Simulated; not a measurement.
According to plane-wave PAW r²SCAN, BeO in the wurtzite structure (P6_3mc) relaxes to a = 2.690 Å, c = 4.369 Å. Be has 4 nearest neighbours from 1.64 Å (tetrahedral); O has 4 nearest neighbours from 1.64 Å (tetrahedral). Its formation energy from the elements is -2957 meV/atom, with no fitted shifts.

The Kohn–Sham gap is 8.55 eV (direct). The valence maximum lies at Γ and the conduction minimum at Γ. HSE06 on the same cell gives 9.58 eV. The electron mass is 0.53, 0.61, 0.61 mₑ (principal values). The hole mass is 0.38, 3.3, 3.3 mₑ (principal values).

An equation-of-state fit gives a bulk modulus of 225 GPa. The relaxed-ion elastic constants in GPa are C11 = 462, C12 = 126, C13 = 87.5, C33 = 501, C44 = 149. The elastic constants imply a Debye temperature near 1280 K. Perturbation theory gives ε∞ = 2.93 (xx = yy), 2.98 (zz). Letting the ions move raises it to ε0 = 6.68 (xx = yy), 7.46 (zz). Born charges are Be +1.83, O -1.83 e. The phonon dispersion is stable (no imaginary branch). Without the LO–TO term the highest mode at Γ lies at 897 cm^-1. Bader charges are Be +1.76, O -1.76 e.

Measured, for comparison: gap (eV) 11.29 [Γ/Γ; static lattice; as given in Anna Miglio, Véronique Brousseau-Couture, Emile Godbout et al., npj Computational Materials (2020), arXiv:2011.12765] against 8.55; HSE06 9.58; ε∞ 2.95 [temperature not stated; as given in Jiangang He, Cesare Franchini, Journal of Physics Condensed Matter (2017), arXiv:1706.08159] against 2.95; K_Hill (GPa) 224 [temperature not stated; as given in Cormac Toher, Corey Oses, Jose J. Plata et al., Physical Review Materials (2017), arXiv:1611.05714] against 225. The calculation is for a static lattice.

The r²SCAN relaxation kept the symmetry of its start. The references are the lowest solids computed at this level, not always the standard phases (solids in place of the gases).

Potentials: the earlier of the program's two PAW sets. The files were generated under PBE; for other functionals the program regenerates the frozen cores, and for LDA and PBEsol the local potential too.
